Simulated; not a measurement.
**ClH4PSi: a short trajectory**

Aim: follow ClH4PSi for 50 steps with a Nosé-Hoover thermostat (500 K) and see how far bonds stretch and how energy moves between motion and potential.

Computed with an electronic-structure code, Gaussian basis. Level: r2SCAN/def2-SVP.

**1. The relaxed structure**

The geometry comes from an earlier relaxation with PBE0-D4 in a triple-zeta def2 set; it is a stationary point, not always the lowest conformer.

7 atoms, charge 0, spin multiplicity 1.

Atoms are counted from 1 here; the program's logs count them from 0.

Bond lengths: P1–Si2 2.245 Å, P1–H4 1.421 Å, P1–H5 1.424 Å, Si2–Cl3 2.058 Å, Si2–H6 1.483 Å, Si2–H7 1.483 Å. Angles: Si2–P1–H4 93.0°, Si2–P1–H5 91.7°, H4–P1–H5 93.3°, P1–Si2–Cl3 108.1°, P1–Si2–H6 108.9°, P1–Si2–H7 114.4°, Cl3–Si2–H6 108.3°, Cl3–Si2–H7 107.2°, H6–Si2–H7 109.7°.

**2. The run**

in.yaml

```yaml
crystal:
  periodic: [false, false, false]
  atoms:
    - {symbol: P, position_ang: [-1.489501, 0.145015, -0.279860]}
    - {symbol: Si, position_ang: [0.627878, -0.034864, 0.444640]}
    - {symbol: Cl, position_ang: [0.826479, -1.849760, 1.394309]}
    - {symbol: H, position_ang: [-1.259124, -0.706526, -1.393657]}
    - {symbol: H, position_ang: [-1.183519, 1.325874, -1.013663]}
    - {symbol: H, position_ang: [0.890878, 1.039424, 1.432668]}
    - {symbol: H, position_ang: [1.648110, 0.012836, -0.630138]}
basis:
  gaussian: {orbitals: def2-SVP}
hamiltonian: {xc: {name: r2SCAN}}
md: {timestep: 1 fs, n_steps: 50, ensemble: nvt_nose_hoover, temperature: 500, initial_velocities: maxwell_boltzmann, seed: 770}
```

Launch:

```
> dft run in.yaml --threads 2 --pin off --events-out ev --progress --plain --max-ram 4352MiB
```

What it wrote:

```text
Functional definition: r2SCAN
  name "r2SCAN"
  cite "Furness, Kaplan, Ning, Perdew & Sun, J. Phys. Chem. Lett. 11, 8208 (2020) doi:10.1021/acs.jpclett.0c02405"
  cite "Furness, Kaplan, Ning, Perdew & Sun, J. Phys. Chem. Lett. 11, 9248 (2020) doi:10.1021/acs.jpclett.0c03077"
  parent r2scan
  parameter k0 = 0.174
  parameter k1 = 0.065
  parameter a1 = 4.9479
  exchange = r2scan_x(k0 = k0, k1 = k1, a1 = a1)
  correlation = r2scan_c
830 factors; their error is unknown
mean field evaluation 1: about -29743.4399 eV, gradient 1.2e1 eV
mean field evaluation 2: about -29743.7824 eV, gradient 7.2e0 eV
mean field evaluation 4: about -29743.9344 eV, gradient 5.5e-1 eV
mean field evaluation 8: about -29743.8852 eV, gradient 7.1e-2 eV
mean field -29743.88523787 eV, -1093.0676213622 hartree, gradient 3.6e-5 eV, S^2 0.000000; 0 other end points of the search recorded, 0 dependent functions left out
the calculation of the forces begins
reference -29743.88524621 eV, -1093.0676216687 hartree; 25, 25 occupied and 49, 49 virtual orbitals, 830 factors
md step     0: t =     0.00 fs  T =   500.0 K  F+E_penalty+E_count = -29743.88523787 eV  E_kin = 0.323150 eV  conserved = -29743.56208787 eV  (24 SCF iters)
these checks for a lower state are left out or cut short: starts, cluster_reference, orbital_swaps, neighbouring_geometries, increment
830 factors; their error is unknown
mean field evaluation 16: about -29743.9061 eV, gradient 1.8e0 eV
mean field -29743.86309871 eV, -1093.0668077631 hartree, gradient 7.2e-6 eV, S^2 0.000000; 0 other end points of the search recorded, 0 dependent functions left out
the calculation of the forces begins
reference -29743.86310702 eV, -1093.0668080683 hartree; 25, 25 occupied and 49, 49 virtual orbitals, 830 factors
md step     1: t =     1.00 fs  T =   467.5 K  F+E_penalty+E_count = -29743.86309871 eV  E_kin = 0.302134 eV  conserved = -29743.56096510 eV  (28 SCF iters)
these checks for a lower state are left out or cut short: starts, cluster_reference, orbital_swaps, neighbouring_geometries, increment
830 factors; their error is unknown
mean field -29743.81393611 eV, -1093.0650010710 hartree, gradient 7.4e-6 eV, S^2 0.000000; 0 other end points of the search recorded, 0 dependent functions left out
the calculation of the forces begins
reference -29743.81394439 eV, -1093.0650013752 hartree; 25, 25 occupied and 49, 49 virtual orbitals, 830 factors
md step     2: t =     2.00 fs  T =   394.9 K  F+E_penalty+E_count = -29743.81393611 eV  E_kin = 0.255235 eV  conserved = -29743.55870657 eV  (28 SCF iters)
[... from here on, the SCF cycles and remarks between the steps are left out ...]
md step     3: t =     3.00 fs  T =   331.5 K  F+E_penalty+E_count = -29743.77144359 eV  E_kin = 0.214253 eV  conserved = -29743.55720886 eV  (28 SCF iters)
md step     4: t =     4.00 fs  T =   310.3 K  F+E_penalty+E_count = -29743.75809616 eV  E_kin = 0.200526 eV  conserved = -29743.55761394 eV  (28 SCF iters)
md step     5: t =     5.00 fs  T =   323.7 K  F+E_penalty+E_count = -29743.76831876 eV  E_kin = 0.209197 eV  conserved = -29743.55920623 eV  (28 SCF iters)
md step     6: t =     6.00 fs  T =   337.0 K  F+E_penalty+E_count = -29743.77816891 eV  E_kin = 0.217796 eV  conserved = -29743.56051519 eV  (28 SCF iters)
md step     7: t =     7.00 fs  T =   319.2 K  F+E_penalty+E_count = -29743.76687891 eV  E_kin = 0.206282 eV  conserved = -29743.56080962 eV  (29 SCF iters)
md step     8: t =     8.00 fs  T =   261.9 K  F+E_penalty+E_count = -29743.72909604 eV  E_kin = 0.169262 eV  conserved = -29743.56012334 eV  (28 SCF iters)
md step     9: t =     9.00 fs  T =   181.3 K  F+E_penalty+E_count = -29743.67552491 eV  E_kin = 0.117164 eV  conserved = -29743.55872220 eV  (28 SCF iters)
md step    10: t =    10.00 fs  T =   110.6 K  F+E_penalty+E_count = -29743.62830882 eV  E_kin = 0.071500 eV  conserved = -29743.55722953 eV  (28 SCF iters)
md step    11: t =    11.00 fs  T =    83.6 K  F+E_penalty+E_count = -29743.61031783 eV  E_kin = 0.054029 eV  conserved = -29743.55675821 eV  (30 SCF iters)
md step    12: t =    12.00 fs  T =   109.8 K  F+E_penalty+E_count = -29743.62836841 eV  E_kin = 0.070968 eV  conserved = -29743.55792931 eV  (28 SCF iters)
md step    13: t =    13.00 fs  T =   163.2 K  F+E_penalty+E_count = -29743.66471059 eV  E_kin = 0.105447 eV  conserved = -29743.55989108 eV  (28 SCF iters)
md step    14: t =    14.00 fs  T =   200.1 K  F+E_penalty+E_count = -29743.68970077 eV  E_kin = 0.129353 eV  conserved = -29743.56112250 eV  (29 SCF iters)
md step    15: t =    15.00 fs  T =   192.9 K  F+E_penalty+E_count = -29743.68454550 eV  E_kin = 0.124689 eV  conserved = -29743.56080544 eV  (28 SCF iters)
md step    16: t =    16.00 fs  T =   148.8 K  F+E_penalty+E_count = -29743.65423689 eV  E_kin = 0.096163 eV  conserved = -29743.55918762 eV  (29 SCF iters)
md step    17: t =    17.00 fs  T =   104.6 K  F+E_penalty+E_count = -29743.62376222 eV  E_kin = 0.067630 eV  conserved = -29743.55737980 eV  (26 SCF iters)
md step    18: t =    18.00 fs  T =   100.9 K  F+E_penalty+E_count = -29743.62063273 eV  E_kin = 0.065210 eV  conserved = -29743.55678965 eV  (29 SCF iters)
md step    19: t =    19.00 fs  T =   150.5 K  F+E_penalty+E_count = -29743.65370775 eV  E_kin = 0.097297 eV  conserved = -29743.55793687 eV  (29 SCF iters)
md step    20: t =    20.00 fs  T =   228.5 K  F+E_penalty+E_count = -29743.70572051 eV  E_kin = 0.147658 eV  conserved = -29743.55984660 eV  (29 SCF iters)
md step    21: t =    21.00 fs  T =   291.7 K  F+E_penalty+E_count = -29743.74747993 eV  E_kin = 0.188542 eV  conserved = -29743.56109524 eV  (29 SCF iters)
md step    22: t =    22.00 fs  T =   310.8 K  F+E_penalty+E_count = -29743.75928048 eV  E_kin = 0.200879 eV  conserved = -29743.56100736 eV  (29 SCF iters)
md step    23: t =    23.00 fs  T =   287.1 K  F+E_penalty+E_count = -29743.74217430 eV  E_kin = 0.185545 eV  conserved = -29743.55969651 eV  (28 SCF iters)
md step    24: t =    24.00 fs  T =   250.6 K  F+E_penalty+E_count = -29743.71640301 eV  E_kin = 0.161976 eV  conserved = -29743.55792546 eV  (28 SCF iters)
md step    25: t =    25.00 fs  T =   241.2 K  F+E_penalty+E_count = -29743.70894704 eV  E_kin = 0.155862 eV  conserved = -29743.55699363 eV  (27 SCF iters)
md step    26: t =    26.00 fs  T =   279.1 K  F+E_penalty+E_count = -29743.73375417 eV  E_kin = 0.180379 eV  conserved = -29743.55773656 eV  (29 SCF iters)
md step    27: t =    27.00 fs  T =   348.4 K  F+E_penalty+E_count = -29743.77972855 eV  E_kin = 0.225159 eV  conserved = -29743.55949531 eV  (29 SCF iters)
md step    28: t =    28.00 fs  T =   410.0 K  F+E_penalty+E_count = -29743.82020449 eV  E_kin = 0.264957 eV  conserved = -29743.56087226 eV  (29 SCF iters)
md step    29: t =    29.00 fs  T =   431.5 K  F+E_penalty+E_count = -29743.83360280 eV  E_kin = 0.278894 eV  conserved = -29743.56112162 eV  (28 SCF iters)
md step    30: t =    30.00 fs  T =   406.1 K  F+E_penalty+E_count = -29743.81558498 eV  E_kin = 0.262448 eV  conserved = -29743.56034418 eV  (28 SCF iters)
md step    31: t =    31.00 fs  T =   351.7 K  F+E_penalty+E_count = -29743.77835710 eV  E_kin = 0.227302 eV  conserved = -29743.55899226 eV  (29 SCF iters)
md step    32: t =    32.00 fs  T =   300.4 K  F+E_penalty+E_count = -29743.74332259 eV  E_kin = 0.194161 eV  conserved = -29743.55774118 eV  (28 SCF iters)
md step    33: t =    33.00 fs  T =   280.7 K  F+E_penalty+E_count = -29743.72974432 eV  E_kin = 0.181407 eV  conserved = -29743.55750628 eV  (28 SCF iters)
md step    34: t =    34.00 fs  T =   296.9 K  F+E_penalty+E_count = -29743.74085114 eV  E_kin = 0.191912 eV  conserved = -29743.55871111 eV  (29 SCF iters)
md step    35: t =    35.00 fs  T =   322.4 K  F+E_penalty+E_count = -29743.75837018 eV  E_kin = 0.208365 eV  conserved = -29743.56044278 eV  (28 SCF iters)
md step    36: t =    36.00 fs  T =   319.2 K  F+E_penalty+E_count = -29743.75630001 eV  E_kin = 0.206287 eV  conserved = -29743.56115671 eV  (25 SCF iters)
md step    37: t =    37.00 fs  T =   271.5 K  F+E_penalty+E_count = -29743.72381708 eV  E_kin = 0.175485 eV  conserved = -29743.56014250 eV  (29 SCF iters)
md step    38: t =    38.00 fs  T =   201.2 K  F+E_penalty+E_count = -29743.67589251 eV  E_kin = 0.130038 eV  conserved = -29743.55821260 eV  (28 SCF iters)
md step    39: t =    39.00 fs  T =   149.6 K  F+E_penalty+E_count = -29743.64103504 eV  E_kin = 0.096708 eV  conserved = -29743.55710743 eV  (29 SCF iters)
md step    40: t =    40.00 fs  T =   141.1 K  F+E_penalty+E_count = -29743.63573592 eV  E_kin = 0.091184 eV  conserved = -29743.55769655 eV  (28 SCF iters)
md step    41: t =    41.00 fs  T =   164.5 K  F+E_penalty+E_count = -29743.65176207 eV  E_kin = 0.106300 eV  conserved = -29743.55900518 eV  (28 SCF iters)
md step    42: t =    42.00 fs  T =   191.7 K  F+E_penalty+E_count = -29743.66952543 eV  E_kin = 0.123876 eV  conserved = -29743.55967348 eV  (28 SCF iters)
md step    43: t =    43.00 fs  T =   205.9 K  F+E_penalty+E_count = -29743.67794200 eV  E_kin = 0.133046 eV  conserved = -29743.55947550 eV  (29 SCF iters)
md step    44: t =    44.00 fs  T =   208.8 K  F+E_penalty+E_count = -29743.67883085 eV  E_kin = 0.134925 eV  conserved = -29743.55908168 eV  (28 SCF iters)
md step    45: t =    45.00 fs  T =   208.6 K  F+E_penalty+E_count = -29743.67796309 eV  E_kin = 0.134808 eV  conserved = -29743.55895003 eV  (28 SCF iters)
md step    46: t =    46.00 fs  T =   210.4 K  F+E_penalty+E_count = -29743.67832491 eV  E_kin = 0.135955 eV  conserved = -29743.55880374 eV  (29 SCF iters)
md step    47: t =    47.00 fs  T =   219.3 K  F+E_penalty+E_count = -29743.68302554 eV  E_kin = 0.141727 eV  conserved = -29743.55840544 eV  (28 SCF iters)
md step    48: t =    48.00 fs  T =   243.1 K  F+E_penalty+E_count = -29743.69763950 eV  E_kin = 0.157135 eV  conserved = -29743.55835600 eV  (28 SCF iters)
md step    49: t =    49.00 fs  T =   280.9 K  F+E_penalty+E_count = -29743.72201775 eV  E_kin = 0.181536 eV  conserved = -29743.55919795 eV  (28 SCF iters)
these checks for a lower state are left out or cut short: starts, cluster_reference, orbital_swaps, neighbouring_geometries, increment
830 factors; their error is unknown
mean field -29743.74371644 eV, -1093.0624205456 hartree, gradient 7.8e-6 eV, S^2 0.000000; 0 other end points of the search recorded, 0 dependent functions left out
the calculation of the forces begins
reference -29743.74372485 eV, -1093.0624208547 hartree; 25, 25 occupied and 49, 49 virtual orbitals, 830 factors
830 factors; their error is unknown
mean field evaluation 416: about -29743.7437 eV, gradient 3.7e-5 eV
mean field -29743.74371644 eV, -1093.0624205456 hartree, gradient 7.7e-6 eV, S^2 0.000000; 1 other end points of the search recorded, 0 dependent functions left out
the calculation of the forces begins
reference -29743.74372485 eV, -1093.0624208547 hartree; 25, 25 occupied and 49, 49 virtual orbitals, 830 factors
md step    50: t =    50.00 fs  T =   314.5 K  F+E_penalty+E_count = -29743.74371644 eV  E_kin = 0.203272 eV  conserved = -29743.56016333 eV  (25 SCF iters)
Total energy: -29743.74372485 eV, -1093.0624208547 hartree
Atom 0 at    -1.505235     0.123194    -0.275677 Å, force     0.330076     0.758781    -0.092830 eV/Å
Atom 1 at     0.684434    -0.048580     0.467989 Å, force    -1.251631     1.562397    -0.592089 eV/Å
Atom 2 at     0.800020    -1.822152     1.373445 Å, force     0.140407    -1.443926     0.829582 eV/Å
Atom 3 at    -1.325699    -0.695401    -1.417642 Å, force     0.113155    -0.251433    -0.158641 eV/Å
Atom 4 at    -1.362466     1.351531    -1.075899 Å, force     0.100661    -0.596258     0.526531 eV/Å
Atom 5 at     0.922504     1.082402     1.402319 Å, force    -0.023221    -0.024555     0.173386 eV/Å
Atom 6 at     1.700261     0.014795    -0.558886 Å, force     0.590553    -0.005006    -0.685940 eV/Å
Dipole moment:     0.136714     0.176411    -0.213831 e Å
```

Wall time 1.9 min (2 threads of Arm Neoverse V1, shared host).

**3. Frames and traces**

One row in 4; energies are counted from the first frame:

| time (fs) | T (K) | potential (meV) | conserved (meV) | Si2–Cl3 (Å) |
| --- | --- | --- | --- | --- |
| 0.0 | 500 | 0.0 | 0.00 | 2.058 |
| 4.0 | 310 | 127.1 | 4.47 | 2.096 |
| 8.0 | 262 | 156.1 | 1.96 | 2.128 |
| 12.0 | 110 | 256.9 | 4.16 | 2.154 |
| 16.0 | 149 | 231.0 | 2.90 | 2.171 |
| 20.0 | 228 | 179.5 | 2.24 | 2.174 |
| 24.0 | 251 | 168.8 | 4.16 | 2.161 |
| 28.0 | 410 | 65.0 | 1.22 | 2.138 |
| 32.0 | 300 | 141.9 | 4.35 | 2.106 |
| 36.0 | 319 | 128.9 | 0.93 | 2.068 |
| 40.0 | 141 | 249.5 | 4.39 | 2.031 |
| 44.0 | 209 | 206.4 | 3.01 | 2.005 |
| 48.0 | 243 | 187.6 | 3.73 | 1.994 |

Positions (Å) and forces (eV/Å) at 50.0 fs:

```xyz
7

P    -1.505    0.123   -0.276    0.330    0.759   -0.093
Si    0.684   -0.049    0.468   -1.252    1.562   -0.592
Cl    0.800   -1.822    1.373    0.140   -1.444    0.830
H    -1.326   -0.695   -1.418    0.113   -0.251   -0.159
H    -1.362    1.352   -1.076    0.101   -0.596    0.527
H     0.923    1.082    1.402   -0.023   -0.025    0.173
H     1.700    0.015   -0.559    0.591   -0.005   -0.686
```

**4. What came out**

```
                              quantity                          value
                                length             50 steps of 1.0 fs
     temperature, first and last frame                     500, 315 K
              temperature, second half  mean 269 K, from 141 to 432 K
                swing of the potential                        275 meV
largest change of the conserved energy                       5.33 meV
                      range of Si2–Cl3               1.994 to 2.175 Å
```

**Reading.** From 500 K at the start the temperature swings between 84 and 500 K: with 7 atoms it has no steady value yet; starting near a minimum, about half of the kinetic energy flows into the potential. The conserved energy moves by 5.33 meV, 1.9 % of the potential's swing, so the step is short enough for this stretch. Si2–Cl3 swings most, by 0.18 Å; no bond breaks. A run of 50 fs gives no averages.
